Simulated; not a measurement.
System: rutile TiO₂. Method: rVV10 (plane waves, PAW).

Total energies, extrapolated to zero smearing (they compare only within this program, potentials and cutoff; free atoms spin-polarised, Ti with 4 μB and O with 2 μB):

| system | energy (eV/atom) |
|---|---|
| rutile TiO₂, relaxed | -1222.7217 |
| free Ti atom | -2513.3699 |
| free O atom | -566.8176 |

Task: Work out the cohesive energy per atom.

Result: E_coh = [1 × (-2513.3699) + 2 × (-566.8176)]/3 − (-1222.7217) = 7.05 eV/atom. The reference value is 6.67 eV/atom (measured, source: including zero-point vibrations (Debye, 530 K); free atoms averaged over J; as tabulated in Rościszewski et al. (1998), arXiv:cond-mat/9804139), a difference of +0.38 eV/atom.

The free Ti atom was run with a moment of 4 μB (3d³4s¹), whereas the real atom's ground state is 3d²4s² with two unpaired electrons. The cohesive energy therefore depends on where rVV10 places these two states: if 3d²4s² lay lower, the computed value would be smaller, and if it lay higher, 3d³4s¹ would be the right reference within this functional. The difference from the measured value thus can't be put down to the solid alone. The PAW data were made under PBE.
